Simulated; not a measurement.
SnS (Pnma, No. 62) was calculated with r²SCAN (PAW).

Settings: plane-wave cutoff 500 eV, 10×10×4 k mesh (along the axes of the cell as run), Fermi–Dirac smearing 0.05 eV, scalar-relativistic PAW data made under PBE.

Cell (relaxed at this level):

```
CELL_PARAMETERS angstrom
      3.95756     0.00000     0.00000
      0.00000     4.55256     0.00000
      0.00000     0.00000    11.33521
ATOMIC_POSITIONS crystal
  Sn 0.25000 0.36468 0.62080
  Sn 0.25000 0.13532 0.12080
  Sn 0.75000 0.63532 0.37920
  Sn 0.75000 0.86468 0.87920
  S  0.25000 0.01173 0.34807
  S  0.25000 0.48827 0.84807
  S  0.75000 0.98827 0.65193
  S  0.75000 0.51173 0.15193
```

Task: Give the computed band gap.

Result: 
- band gap: 1.27 eV (on the SCF k mesh)

Measured, for comparison: band gap 1.08 eV (temperature not stated, not corrected to a static lattice, compiled measured gap; kind and temperature not stated; as tabulated in Kothakonda et al. (2022), arXiv:2208.02841).

Note: the relaxation could not lower the start's symmetry, so the cell can be a saddle point above a distorted one; the volume lies 5 % above that of the published cell.

Spin–orbit coupling is not included.

Computed values are for the static lattice.
